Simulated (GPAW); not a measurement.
# SF4 (sulfur tetrafluoride) at revPBE/plane waves (scalar-relativistic datasets)

Wanted: the atomisation energy of SF4 (sulfur tetrafluoride). Input form: an ASE script.

Program for the calculation: GPAW 26.7.0.

1 further run of the same task is left out (it didn't finish). Runs told in other sessions of the task aren't counted.

**Measured values to compare with.**

NIST CCCBDB quotes, for the gas: dipole moment 0.63 D.

How close the calculation comes is told below.

## Step 1: Starting point

SF4: 5 atoms, total charge 0, spin state singlet. SMILES: `FS(F)(F)F`. The shape is that of a PBE0-D4/def2-TZVP optimisation.

Bond lengths: F1–S2 1.553 Å, S2–F3 1.649 Å, S2–F4 1.649 Å, S2–F5 1.553 Å. Angles: F1–S2–F3 87.6°, F1–S2–F4 87.6°, F1–S2–F5 101.3°, F3–S2–F4 172.5°, F3–S2–F5 87.6°, F4–S2–F5 87.6°.

## Step 2: The atomisation energy at revPBE/plane waves (scalar-relativistic datasets)

Contents of run.py:

```python
from ase import Atoms
from gpaw import GPAW, PW

atoms = Atoms(['F', 'S', 'F', 'F', 'F'],
    positions=[[ -0.561200,  -0.228000,   1.172800],
               [  0.064000,  -0.357400,  -0.243000],
               [  1.536700,  -0.462000,   0.491400],
               [ -1.440100,  -0.077300,  -0.858200],
               [  0.400600,   1.124600,  -0.563100]])
atoms.center(vacuum=4.5)

calculator = GPAW(mode=PW(400), maxiter=100, symmetry='off', xc='revPBE', txt='mol.txt')
atoms.calc = calculator

e = atoms.get_potential_energy()
e_mol = {'revPBE': e}

e_atom = {}
for symbol in sorted(set(atoms.symbols)):
    atom = Atoms(symbol, cell=atoms.cell, pbc=atoms.pbc)
    atom.center()
    atom.calc = GPAW(mode=PW(400),
                     maxiter=150,
                     hund=True,
                     xc='revPBE',
                     symmetry='off',
                     txt=f'{symbol}_atom.txt')
    e = atom.get_potential_energy()
    e_atom[symbol] = {'revPBE': e}

atomisation = {xc: sum(e_atom[x][xc] for x in atoms.symbols) - e_mol[xc] for xc in e_mol}
for xc, de in atomisation.items():
    print(f'{xc:32} {de:9.3f} eV')
```

Launch:

```sh
$ python run.py > run.log
```

The log of the run:

```text
revPBE                              14.615 eV
```

mol.txt:

```text
__  _  _
 | _ |_)|_||  |
 |__||  | ||/\| - 26.7.0

units:  Angstrom and eV
cores:  1
OpenMP: False

Versions:
  Python: 3.12.14
  ASE:    3.29.0
  Numpy:  2.5.5
  Scipy:  1.18.1
  Libxc:  7.0.0

        _gpaw.cpython-312-aarch64-linux-gnu.so

Input parameters:
  mode=PW(ecut=400.0),
  maxiter=100,
  symmetry=Symmetry(point_group=False, time_reversal=False),
  xc=XC(name='revPBE')

[... 55 lines left out ...]
|   |                                coordinates |     weight |
[... 81 lines left out ...]
Reference energy: -21723.700411  # eV
[... 3 lines left out ...]
  Converge bands: occupied
[... 12 lines left out ...]
  Fourier metric: weight=20.0, sigma=0.015
[... 12 lines left out ...]
convergence criteria:
- Maximum [total energy] change in last 3 cyles: 0.0005 eV / valence electron
[... 13 lines left out ...]
Converged in 9 steps
[... 3 lines left out ...]
Energy contributions:
  Kinetic:          -2.211541
  Coulomb:           8.725490
  Zero:              0.731217
  External:          0.000000
  Xc:              -21.163355
  Entropy:           0.000000
  Spinorbit:         0.000000
  ----------------------------
  Free energy:     -13.918189
  Extrapolated:    -13.918189

dipole moment: (0.014951, -0.087111, -0.058458)  # |e|*Ang

Fermi level: -5.199
Eigenvalues  # (at kpt = [0.000, 0.000, 0.000])
| band index |      eig [eV] | occ [0-2] |
|------------|---------------|-----------|
|          0 |       -33.851 |     2.000 |
|        ... |               |           |
|          9 |       -12.082 |     2.000 |
|         10 |       -11.530 |     2.000 |
|         11 |       -11.395 |     2.000 |
[... 7 lines of this table left out ...]
|         19 |         0.430 |     0.000 |

Gap: 5.273 eV
Transition (v -> c):
  (s=0, k=0, n=16, [0.00, 0.00, 0.00]) -> (s=0, k=0, n=17, [0.00, 0.00, 0.00])
No difference between direct/indirect transitions
vacuum-level: 0.384  # V

timing:  # [seconds]
  Total: 18.487  # ━━━━━━━━━━━━━━━━━━━━━━━━━━━━━━━━━━━━━━━━━━━━━━━━━━━━━━━━━━
  Init:   0.705  # ━━
  SCF:    6.975  # ━━━━━━━━━━━━━━━━━━━━━━

Max RSS: 654.707  # MiB
```

It took 19 s on 1 thread of Arm Neoverse V2, shared host; peak memory 0.64 GiB.

## Step 3: Results

Level: revPBE/plane waves (scalar-relativistic datasets).

```
                                                 quantity        value
   energy as printed (from the program's reference atoms)  -13.9182 eV
                                            dipole moment       0.51 D
HOMO energy (shifted to the vacuum level, unlike the log)     -8.22 eV
LUMO energy (shifted to the vacuum level, unlike the log)     -2.95 eV
                                            HOMO–LUMO gap      5.27 eV
                       atomisation energy (program's own)     14.61 eV
```

In words: The measured dipole moment is 0.63 D (NIST CCCBDB); the computed value is 0.12 D (19 %) too low.
